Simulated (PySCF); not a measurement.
Rock-salt MgS: Hartree–Fock at its full settings (Gaussian bases up to quadruple zeta and k meshes up to 4×4×4, combined) and at cheaper ones, in a cell of 2 atoms.

| level and setting | lattice constant a (Å) | bulk modulus B0 (GPa) | band gap (eV) |
|---|---|---|---|
| Hartree–Fock (PySCF) | 5.283 | 77.6 | 10.47 |
| Hartree–Fock/6-31G* (PySCF) | 5.297 | 77.0 | 10.63 |
| Hartree–Fock/GTH-DZVP (PySCF) | 5.256 | 77.7 | 10.63 |
| Hartree–Fock/GTH-SZV (PySCF) | 5.301 | 78.8 | 9.53 |

Largest shifts from the full settings: lattice constant a -0.51 % (Hartree–Fock/GTH-DZVP), against a difference of +1.83 % of the full result from the reference 5.188 Å (measured, corrected for zero-point motion; as tabulated in Goldzak et al. (2022), arXiv:2208.04865); bulk modulus +1.5 % (Hartree–Fock/GTH-SZV), against a difference of -4.2 % of the full result from the reference 81 GPa (measured, corrected for zero-point motion; as tabulated in Goldzak et al. (2022), arXiv:2208.04865); band gap -0.94 eV (Hartree–Fock/GTH-SZV).

The full results are themselves uncertain by at least 0.02 Å, 3 % and 0.04 eV, so the shifts in bulk modulus are too small to mean anything. The GTH rows also use pseudopotentials made for LDA (GTH-PADE), where the full settings use ones made for Hartree–Fock, so their shifts aren't due to the basis alone.

Cells: Hartree–Fock at the level's own equilibrium cell for 2 of them, at the measured cell for 1 of them; Hartree–Fock/6-31G* at the level's own equilibrium cell for 2 of them, at the measured cell for 1 of them; Hartree–Fock/GTH-DZVP at the level's own equilibrium cell for 2 of them, at the measured cell for 1 of them; Hartree–Fock/GTH-SZV at the level's own equilibrium cell for 2 of them, at the measured cell for 1 of them.

Run with cheap settings on purpose, which may leave them unconverged: Hartree–Fock/6-31G*, Hartree–Fock/GTH-DZVP, Hartree–Fock/GTH-SZV.
